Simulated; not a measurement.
In the unnamed program at the r²SCAN level (PAW), LiBr in the rock salt structure (Fm-3m) relaxes to a = 5.480 Å. Li has 6 nearest neighbours from 2.74 Å (octahedral); Br has 6 nearest neighbours from 2.74 Å (octahedral). Against the elements it lies at -1.73 eV/atom, with no fitted shifts.

It is gapped at this level: 5.87 eV (smallest direct gap 5.88 eV). The valence maximum lies on the K–Γ line, 82 % of the way from K and the conduction minimum at Γ. HSE06 on the same cell gives 6.21 eV. Gap from r²SCAN with spin–orbit coupling: 5.70 eV. The electron mass is 0.36 mₑ (isotropic). The hole mass is 0.49, 1.6, 15 mₑ (principal values).

An equation-of-state fit gives a bulk modulus of 27.9 GPa. The relaxed-ion elastic constants in GPa are C11 = 48.0, C12 = 17.8, C44 = 21.2. The elastic constants imply a Debye temperature near 277 K. Perturbation theory gives ε∞ = 3.22. Letting the ions move raises it to ε0 = 14.3. Born charges are Li +1.22, Br -1.22 e. The phonon dispersion is stable (no imaginary branch). Without the LO–TO term the highest mode at Γ lies at 159 cm⁻¹. Bader charges are Li +0.91, Br -0.91 e.

Measured, for comparison: gap (eV) 7.60 [temperature not stated; as given in arXiv:2211.14644] against 5.87 (5.70 with spin–orbit coupling); HSE06 6.21; a (Å) 5.459 [0 K or low temperature; as given in Klaus Doll, Hermann Stoll, Physical review. B, Condensed matter (1998), arXiv:cond-mat/9801031] against 5.480; B₀ (GPa) 26.3 [0 K or low temperature; 4 K; as given in Klaus Doll, Hermann Stoll, Physical review. B, Condensed matter (1998), arXiv:cond-mat/9801031] against 27.9. The calculation is for a static lattice.

The r²SCAN relaxation kept the symmetry of its start. The references are the lowest solids computed at this level, not always the standard phases. Spin–orbit coupling is left out wherever it is not named.

Potentials: the later of the program's two PAW sets.
